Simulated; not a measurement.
# BSiNH (doublet): PBE, r2SCAN, PBE0, B3LYP, CAM-B3LYP over vertical spin and charge gaps and displaced geometries, cc-pVDZ, part 2 of 3

Gaussian basis; cc-pVDZ, all electrons in the functionals. Earlier steps stand in the parts before.

## 12. r2SCAN, displaced geometry v1

in.yaml

```yaml
crystal:
  periodic: [false, false, false]
  atoms:
    - {symbol: B, position_ang: [-0.023296, -0.915639, 0.941446]}
    - {symbol: N, position_ang: [-0.024130, 0.442354, 0.896138]}
    - {symbol: Si, position_ang: [0.023834, 0.087051, -0.862766]}
    - {symbol: H, position_ang: [-0.078942, 1.248267, 1.489482]}
basis:
  gaussian: {orbitals: cc-pVDZ}
magnetization: {spin_polarized: true, initial_magnetization: 1}
hamiltonian: {xc: {name: r2SCAN}}
```

On the command line:

```
dft run in.yaml --threads 1 --pin off --events-out ev --progress --plain --max-ram 2393MiB
```

Standard output (excerpt; [...] marks lines left out):

```text
Functional definition: r2SCAN
  name "r2SCAN"
  cite "Furness, Kaplan, Ning, Perdew & Sun, J. Phys. Chem. Lett. 11, 8208 (2020) doi:10.1021/acs.jpclett.0c02405"
  cite "Furness, Kaplan, Ning, Perdew & Sun, J. Phys. Chem. Lett. 11, 9248 (2020) doi:10.1021/acs.jpclett.0c03077"
  parent r2scan
[...]
648 factors; their error is unknown
[...]
mean field -10055.44783180 eV, -369.5308919912 hartree, gradient 4.4e-5 eV, S^2 0.763591; 3 other end points of the search recorded, 0 dependent functions left out
reference -10055.44784121 eV, -369.5308923370 hartree; 14, 13 occupied and 37, 38 virtual orbitals, 648 factors
Total energy: -10055.44784121 eV, -369.5308923370 hartree
```

Wall time 6.5 s (1 thread of AMD EPYC, shared host).

From the report: ⟨S²⟩ of the determinant 0.764 (pure doublet: 0.75).

From charge 0, doublet: +0.3 kcal/mol.

## 13. r2SCAN, displaced geometry v2

in.yaml

```yaml
crystal:
  periodic: [false, false, false]
  atoms:
    - {symbol: B, position_ang: [0.088909, -0.885876, 0.904895]}
    - {symbol: N, position_ang: [-0.075965, 0.496634, 0.882334]}
    - {symbol: Si, position_ang: [0.000655, 0.049597, -0.842136]}
    - {symbol: H, position_ang: [0.083764, 1.218358, 1.498523]}
basis:
  gaussian: {orbitals: cc-pVDZ}
magnetization: {spin_polarized: true, initial_magnetization: 1}
hamiltonian: {xc: {name: r2SCAN}}
output: {forces: true}
```

Launched as before.

Standard output:

```text
Functional definition: r2SCAN
  name "r2SCAN"
  cite "Furness, Kaplan, Ning, Perdew & Sun, J. Phys. Chem. Lett. 11, 8208 (2020) doi:10.1021/acs.jpclett.0c02405"
  cite "Furness, Kaplan, Ning, Perdew & Sun, J. Phys. Chem. Lett. 11, 9248 (2020) doi:10.1021/acs.jpclett.0c03077"
  parent r2scan
  parameter k0 = 0.174
  parameter k1 = 0.065
  parameter a1 = 4.9479
  exchange = r2scan_x(k0 = k0, k1 = k1, a1 = a1)
  correlation = r2scan_c
648 factors; their error is unknown
mean field evaluation 1: about -10048.1198 eV, gradient 4.0e1 eV
mean field evaluation 2: about -10001.7894 eV, gradient 9.0e1 eV
mean field evaluation 4: about -10055.0559 eV, gradient 6.0e0 eV
mean field evaluation 8: about -10055.3530 eV, gradient 1.5e-1 eV
mean field evaluation 16: about -10055.3287 eV, gradient 1.7e-3 eV
mean field evaluation 32: about -10055.1060 eV, gradient 1.9e0 eV
mean field -10055.32869040 eV, -369.5265136255 hartree, gradient 2.9e-5 eV, S^2 0.760134; 2 other end points of the search recorded, 0 dependent functions left out
the calculation of the forces begins
reference -10055.32869976 eV, -369.5265139694 hartree; 14, 13 occupied and 37, 38 virtual orbitals, 648 factors
Total energy: -10055.32869976 eV, -369.5265139694 hartree
Atom 0 at     0.088909    -0.885876     0.904895 Å, force    -0.190332    -0.029626     0.306076 eV/Å
Atom 1 at    -0.075965     0.496634     0.882334 Å, force     0.210373    -2.613203    -1.456009 eV/Å
Atom 2 at     0.000655     0.049597    -0.842136 Å, force    -0.133089     0.156770    -0.730761 eV/Å
Atom 3 at     0.083764     1.218358     1.498523 Å, force     0.113049     2.486059     1.880694 eV/Å
Dipole moment:     0.027306     0.413130     0.135143 e Å
```

It took 8.5 s on 1 thread of AMD EPYC, shared host.

From the report: ⟨S²⟩ of the determinant 0.760 (pure doublet: 0.75).

From charge 0, doublet: +3.1 kcal/mol.

## 14. PBE0, charge 0, doublet

in.yaml

```yaml
crystal:
  periodic: [false, false, false]
  atoms:
    - {symbol: B, position_ang: [0.000000, -0.897712, 0.910090]}
    - {symbol: N, position_ang: [0.000000, 0.476424, 0.875935]}
    - {symbol: Si, position_ang: [0.000000, 0.061811, -0.840355]}
    - {symbol: H, position_ang: [0.000000, 1.285841, 1.482090]}
basis:
  gaussian: {orbitals: cc-pVDZ}
magnetization: {spin_polarized: true, initial_magnetization: 1}
hamiltonian: {xc: {name: PBE0}}
output: {forces: true, orbitals: {seedname: orbitals}}
```

Same command.

Standard output:

```text
Functional definition: PBE0
  name "PBE0"
  cite "Adamo & Barone, J. Chem. Phys. 110, 6158 (1999) doi:10.1063/1.478522"
  cite "Perdew, Burke & Ernzerhof, Phys. Rev. Lett. 77, 3865 (1996) doi:10.1103/PhysRevLett.77.3865"
  parent pbe
  parameter a = 0.25
  parameter kappa = 0.804
  parameter beta = 0.06672455060314922
  exchange = (1 - a)*pbe_x(kappa = kappa, mu = beta*pi^2/3) + a*exact_x
  correlation = pbe_c(beta = beta)
498 factors; integrals over basis functions are off by at most 9.7e-4 eV
mean field evaluation 1: about -10045.5271 eV, gradient 3.6e1 eV
mean field evaluation 2: about -10025.4473 eV, gradient 6.8e1 eV
mean field evaluation 4: about -10051.3222 eV, gradient 2.4e0 eV
mean field evaluation 8: about -10051.4737 eV, gradient 3.1e-1 eV
mean field evaluation 16: about -10051.4759 eV, gradient 1.9e-3 eV
mean field -10051.47585673 eV, -369.3849245997 hartree, gradient 4.9e-5 eV, S^2 0.759703; 1 other end points of the search recorded, 0 dependent functions left out
the calculation of the forces begins
reference -10051.47587783 eV, -369.3849253751 hartree; 14, 13 occupied and 37, 38 virtual orbitals, 498 factors
Total energy: -10051.47587783 eV, -369.3849253751 hartree
Atom 0 at     0.000000    -0.897712     0.910090 Å, force     0.000000    -0.349585     0.180550 eV/Å
Atom 1 at     0.000000     0.476424     0.875935 Å, force    -0.000000     0.191991     0.416778 eV/Å
Atom 2 at     0.000000     0.061811    -0.840355 Å, force     0.000000    -0.087318    -0.831650 eV/Å
Atom 3 at     0.000000     1.285841     1.482090 Å, force     0.000000     0.244912     0.234322 eV/Å
Dipole moment:    -0.000000     0.457741     0.118626 e Å
```

It took 3.8 s on 1 thread of AMD EPYC, shared host.

From the report: ⟨S²⟩ of the determinant 0.760 (pure doublet: 0.75).

## 15. PBE0, charge 0, quartet

in.yaml, as its differences from that of step 14:

```diff
@@ -9,3 +9,3 @@
   gaussian: {orbitals: cc-pVDZ}
-magnetization: {spin_polarized: true, initial_magnetization: 1}
+magnetization: {spin_polarized: true, initial_magnetization: 3}
 hamiltonian: {xc: {name: PBE0}}
```

Same command.

Standard output:

```text
Functional definition: PBE0
  name "PBE0"
  cite "Adamo & Barone, J. Chem. Phys. 110, 6158 (1999) doi:10.1063/1.478522"
  cite "Perdew, Burke & Ernzerhof, Phys. Rev. Lett. 77, 3865 (1996) doi:10.1103/PhysRevLett.77.3865"
  parent pbe
  parameter a = 0.25
  parameter kappa = 0.804
  parameter beta = 0.06672455060314922
  exchange = (1 - a)*pbe_x(kappa = kappa, mu = beta*pi^2/3) + a*exact_x
  correlation = pbe_c(beta = beta)
498 factors; integrals over basis functions are off by at most 9.7e-4 eV
mean field evaluation 1: about -10042.5322 eV, gradient 3.8e1 eV
mean field evaluation 2: about -10017.8865 eV, gradient 7.4e1 eV
mean field evaluation 4: about -10049.1143 eV, gradient 4.0e0 eV
mean field evaluation 8: about -10049.3369 eV, gradient 5.8e-1 eV
mean field evaluation 16: about -10049.3451 eV, gradient 2.9e-3 eV
mean field -10049.34514813 eV, -369.3066225031 hartree, gradient 8.1e-5 eV, S^2 3.757581; 0 other end points of the search recorded, 0 dependent functions left out
the calculation of the forces begins
reference -10049.34517033 eV, -369.3066233189 hartree; 15, 12 occupied and 36, 39 virtual orbitals, 498 factors
Total energy: -10049.34517033 eV, -369.3066233189 hartree
Atom 0 at     0.000000    -0.897712     0.910090 Å, force     0.000000     0.219711     0.507941 eV/Å
Atom 1 at     0.000000     0.476424     0.875935 Å, force    -0.000000     0.312610     1.085675 eV/Å
Atom 2 at     0.000000     0.061811    -0.840355 Å, force     0.000000    -0.386489    -2.099883 eV/Å
Atom 3 at     0.000000     1.285841     1.482090 Å, force     0.000000    -0.145832     0.506267 eV/Å
Dipole moment:    -0.000000     0.322795     0.262851 e Å
```

Run time: 3.5 s. Hardware: 1 thread of AMD EPYC, shared host.

From the report: ⟨S²⟩ of the determinant 3.758 (pure quartet: 3.75).

From charge 0, doublet: +49.1 kcal/mol.

## 16. PBE0, charge 1, singlet

in.yaml, as its differences from that of step 15:

```diff
@@ -9,3 +9,4 @@
   gaussian: {orbitals: cc-pVDZ}
-magnetization: {spin_polarized: true, initial_magnetization: 3}
+total_charge: 1
+magnetization: {spin_polarized: true, initial_magnetization: 0}
 hamiltonian: {xc: {name: PBE0}}
```

The command is unchanged.

Standard output:

```text
Functional definition: PBE0
  name "PBE0"
  cite "Adamo & Barone, J. Chem. Phys. 110, 6158 (1999) doi:10.1063/1.478522"
  cite "Perdew, Burke & Ernzerhof, Phys. Rev. Lett. 77, 3865 (1996) doi:10.1103/PhysRevLett.77.3865"
  parent pbe
  parameter a = 0.25
  parameter kappa = 0.804
  parameter beta = 0.06672455060314922
  exchange = (1 - a)*pbe_x(kappa = kappa, mu = beta*pi^2/3) + a*exact_x
  correlation = pbe_c(beta = beta)
498 factors; integrals over basis functions are off by at most 9.7e-4 eV
mean field evaluation 1: about -10027.2577 eV, gradient 6.2e1 eV
mean field evaluation 2: about -9978.5228 eV, gradient 9.7e1 eV
mean field evaluation 4: about -10043.1689 eV, gradient 6.1e0 eV
mean field evaluation 8: about -10043.5066 eV, gradient 8.4e-1 eV
mean field evaluation 16: about -10043.5124 eV, gradient 9.3e-5 eV
mean field evaluation 32: about -10038.9758 eV, gradient 7.8e0 eV
mean field -10043.55712589 eV, -369.0939166090 hartree, gradient 4.4e-5 eV, S^2 0.319817; 3 other end points of the search recorded, 0 dependent functions left out
the calculation of the forces begins
reference -10043.55714746 eV, -369.0939174016 hartree; 13, 13 occupied and 38, 38 virtual orbitals, 498 factors
Total energy: -10043.55714746 eV, -369.0939174016 hartree
Atom 0 at     0.000000    -0.897712     0.910090 Å, force     0.000000     1.613145     0.404268 eV/Å
Atom 1 at     0.000000     0.476424     0.875935 Å, force    -0.000000    -2.177637     1.639357 eV/Å
Atom 2 at     0.000000     0.061811    -0.840355 Å, force     0.000000    -0.114219    -2.346511 eV/Å
Atom 3 at     0.000000     1.285841     1.482090 Å, force     0.000000     0.678712     0.302886 eV/Å
Dipole moment:    -0.000000     0.163486     0.279347 e Å
```

Wall time 7 s (1 thread of AMD EPYC, shared host).

From the report: ⟨S²⟩ of the determinant 0.320 (pure singlet: 0.00).

From charge 0, doublet: +182.6 kcal/mol.

## 17. PBE0, charge 1, triplet

in.yaml, as its differences from that of step 16:

```diff
@@ -10,4 +10,4 @@
 total_charge: 1
-magnetization: {spin_polarized: true, initial_magnetization: 0}
+magnetization: {spin_polarized: true, initial_magnetization: 2}
 hamiltonian: {xc: {name: PBE0}}
-output: {forces: true, orbitals: {seedname: orbitals}}
+output: {orbitals: {seedname: orbitals}}
```

Launched as before.

Standard output (excerpt; [...] marks lines left out):

```text
Functional definition: PBE0
  name "PBE0"
  cite "Adamo & Barone, J. Chem. Phys. 110, 6158 (1999) doi:10.1063/1.478522"
  cite "Perdew, Burke & Ernzerhof, Phys. Rev. Lett. 77, 3865 (1996) doi:10.1103/PhysRevLett.77.3865"
  parent pbe
[...]
498 factors; integrals over basis functions are off by at most 9.7e-4 eV
[...]
mean field -10042.85395656 eV, -369.0680756127 hartree, gradient 5.5e-5 eV, S^2 2.015169; 0 other end points of the search recorded, 0 dependent functions left out
reference -10042.85397960 eV, -369.0680764593 hartree; 14, 12 occupied and 37, 39 virtual orbitals, 498 factors
Total energy: -10042.85397960 eV, -369.0680764593 hartree
```

Wall time 3.5 s (1 thread of AMD EPYC, shared host).

From the report: ⟨S²⟩ of the determinant 2.015 (pure triplet: 2.00).

From charge 0, doublet: +198.8 kcal/mol.

## 18. PBE0, displaced geometry v1

in.yaml

```yaml
crystal:
  periodic: [false, false, false]
  atoms:
    - {symbol: B, position_ang: [-0.023296, -0.915639, 0.941446]}
    - {symbol: N, position_ang: [-0.024130, 0.442354, 0.896138]}
    - {symbol: Si, position_ang: [0.023834, 0.087051, -0.862766]}
    - {symbol: H, position_ang: [-0.078942, 1.248267, 1.489482]}
basis:
  gaussian: {orbitals: cc-pVDZ}
magnetization: {spin_polarized: true, initial_magnetization: 1}
hamiltonian: {xc: {name: PBE0}}
output: {orbitals: {seedname: orbitals}}
```

The command is unchanged.

Standard output (excerpt; [...] marks lines left out):

```text
Functional definition: PBE0
  name "PBE0"
  cite "Adamo & Barone, J. Chem. Phys. 110, 6158 (1999) doi:10.1063/1.478522"
  cite "Perdew, Burke & Ernzerhof, Phys. Rev. Lett. 77, 3865 (1996) doi:10.1103/PhysRevLett.77.3865"
  parent pbe
[...]
498 factors; integrals over basis functions are off by at most 8.6e-4 eV
[...]
mean field -10051.45980952 eV, -369.3843348758 hartree, gradient 2.8e-5 eV, S^2 0.763857; 2 other end points of the search recorded, 0 dependent functions left out
reference -10051.45983094 eV, -369.3843356628 hartree; 14, 13 occupied and 37, 38 virtual orbitals, 498 factors
Total energy: -10051.45983094 eV, -369.3843356628 hartree
```

Wall time 3.8 s (1 thread of AMD EPYC, shared host).

From the report: ⟨S²⟩ of the determinant 0.764 (pure doublet: 0.75).

From charge 0, doublet: +0.4 kcal/mol.

## 19. PBE0, displaced geometry v2

in.yaml

```yaml
crystal:
  periodic: [false, false, false]
  atoms:
    - {symbol: B, position_ang: [0.088909, -0.885876, 0.904895]}
    - {symbol: N, position_ang: [-0.075965, 0.496634, 0.882334]}
    - {symbol: Si, position_ang: [0.000655, 0.049597, -0.842136]}
    - {symbol: H, position_ang: [0.083764, 1.218358, 1.498523]}
basis:
  gaussian: {orbitals: cc-pVDZ}
magnetization: {spin_polarized: true, initial_magnetization: 1}
hamiltonian: {xc: {name: PBE0}}
output: {forces: true, orbitals: {seedname: orbitals}}
```

The command is unchanged.

Standard output:

```text
Functional definition: PBE0
  name "PBE0"
  cite "Adamo & Barone, J. Chem. Phys. 110, 6158 (1999) doi:10.1063/1.478522"
  cite "Perdew, Burke & Ernzerhof, Phys. Rev. Lett. 77, 3865 (1996) doi:10.1103/PhysRevLett.77.3865"
  parent pbe
  parameter a = 0.25
  parameter kappa = 0.804
  parameter beta = 0.06672455060314922
  exchange = (1 - a)*pbe_x(kappa = kappa, mu = beta*pi^2/3) + a*exact_x
  correlation = pbe_c(beta = beta)
498 factors; integrals over basis functions are off by at most 7.5e-4 eV
mean field evaluation 1: about -10045.2114 eV, gradient 3.6e1 eV
mean field evaluation 2: about -10023.2272 eV, gradient 7.1e1 eV
mean field evaluation 4: about -10051.1864 eV, gradient 2.5e0 eV
mean field evaluation 8: about -10051.3427 eV, gradient 3.2e-1 eV
mean field evaluation 16: about -10051.3450 eV, gradient 1.3e-3 eV
mean field evaluation 32: about -10051.1494 eV, gradient 1.7e0 eV
mean field -10051.34495067 eV, -369.3801138908 hartree, gradient 5.1e-5 eV, S^2 0.759552; 2 other end points of the search recorded, 0 dependent functions left out
the calculation of the forces begins
reference -10051.34497143 eV, -369.3801146539 hartree; 14, 13 occupied and 37, 38 virtual orbitals, 498 factors
Total energy: -10051.34497143 eV, -369.3801146539 hartree
Atom 0 at     0.088909    -0.885876     0.904895 Å, force    -0.211300     0.171282     0.258177 eV/Å
Atom 1 at    -0.075965     0.496634     0.882334 Å, force     0.246113    -2.719249    -1.464858 eV/Å
Atom 2 at     0.000655     0.049597    -0.842136 Å, force    -0.133875     0.141436    -0.623637 eV/Å
Atom 3 at     0.083764     1.218358     1.498523 Å, force     0.099062     2.406531     1.830319 eV/Å
Dipole moment:     0.028078     0.418196     0.108060 e Å
```

Wall time 4.8 s (1 thread of AMD EPYC, shared host).

From the report: ⟨S²⟩ of the determinant 0.760 (pure doublet: 0.75).

From charge 0, doublet: +3.0 kcal/mol.

## 20. B3LYP, charge 0, doublet

in.yaml

```yaml
crystal:
  periodic: [false, false, false]
  atoms:
    - {symbol: B, position_ang: [0.000000, -0.897712, 0.910090]}
    - {symbol: N, position_ang: [0.000000, 0.476424, 0.875935]}
    - {symbol: Si, position_ang: [0.000000, 0.061811, -0.840355]}
    - {symbol: H, position_ang: [0.000000, 1.285841, 1.482090]}
basis:
  gaussian: {orbitals: cc-pVDZ}
magnetization: {spin_polarized: true, initial_magnetization: 1}
hamiltonian: {xc: {name: B3LYP}}
```

Same command.

Standard output (excerpt; [...] marks lines left out):

```text
Functional definition: B3LYP
  name "B3LYP"
  cite "Stephens, Devlin, Chabalowski & Frisch, J. Phys. Chem. 98, 11623 (1994) doi:10.1021/j100096a001"
  cite "Becke, Phys. Rev. A 38, 3098 (1988) doi:10.1103/PhysRevA.38.3098"
  cite "Lee, Yang & Parr, Phys. Rev. B 37, 785 (1988) doi:10.1103/PhysRevB.37.785"
  cite "Vosko, Wilk & Nusair, Can. J. Phys. 58, 1200 (1980) doi:10.1139/p80-159"
[...]
498 factors; integrals over basis functions are off by at most 9.7e-4 eV
[...]
mean field -10057.99918282 eV, -369.6246524118 hartree, gradient 7.1e-5 eV, S^2 0.757236; 1 other end points of the search recorded, 0 dependent functions left out
reference -10057.99937276 eV, -369.6246593920 hartree; 14, 13 occupied and 37, 38 virtual orbitals, 498 factors
Total energy: -10057.99937276 eV, -369.6246593920 hartree
```

Run time: 4.3 s. Hardware: 1 thread of AMD EPYC, shared host.

From the report: ⟨S²⟩ of the determinant 0.757 (pure doublet: 0.75).

(Continued in part 3 of 3.)
